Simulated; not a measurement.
## How far a parabola holds: energy against volume of rock-salt RbI

System: rock-salt RbI. Method: LDA (PAW). Run with plane-wave cutoff 520 eV, 8×8×8 k mesh, Fermi–Dirac smearing 0.01 eV, scalar-relativistic PAW data made under PBE. The cell has no free parameter but its volume, all volumes share cutoff and mesh, and the runs aren't spin-polarised. Energies are free energies at the run's smearing, counted from the lowest row; static lattice.

| V (Å³/atom) | E (meV/atom) |
|---|---|
| 42.922 | 4.04 |
| 43.816 | 1.08 |
| 44.710 | 0.00 |
| 45.604 | 0.58 |
| 46.499 | 2.63 |
| 47.393 | ? |

### Question
Using a parabola, estimate the missing E at V = 47.393 from the other rows, showing the fit.

### Answer
With u = V - 44.7, the rows have u = -1.7780, -0.8840, 0.0100, 0.9040, 1.7990. Least squares gives E = 0.002 - 0.3930·u + 1.0432·u². Residuals (row less fit): 0.041, -0.085, 0.002, 0.081, -0.041; standard error 0.092 (degrees of freedom: 2). The fitted curve has its minimum at V = 44.9, where E = -0.04. Its curvature is d²E/dV² = 2 × 1.0432 meV/Å⁶, so B = V0·d²E/dV² × 0.1602 = 15.0 GPa. At the withheld row, u = 2.6930, so E = 0.002 - 0.3930 × 2.6930 + 1.0432 × 2.6930² = 6.509 meV/atom. The calculation gives 5.98 meV/atom, 0.529 meV/atom below the prediction (8.8 % of the range of E in the table). The row lies outside the fitted rows, so this is an extrapolation. From the scatter of the fitted rows alone, a prediction at this place has a standard error of 0.219 meV/atom, so the miss is 2.4 times that.

The residuals are curvature that a parabola lacks, not noise. A solid that stiffens under compression and softens on expansion lies above the parabola at the compressed end and under it at the expanded end, as this row does. A third-order Birch-Murnaghan fit to the whole scan has B0 = 14.7 GPa. Only scans are tabulated whose curvature falls smoothly with volume, and where the parabola meets the shown rows within 5 % of their range and misses the end by 0.1 meV or more.

Measured, for comparison: bulk modulus 13.1 GPa (4 K, no zero-point or thermal correction; as tabulated in Doll and Stoll (1998), arXiv:cond-mat/9801031). Computed less measured: bulk modulus +12 %.

Spin–orbit coupling is not included.
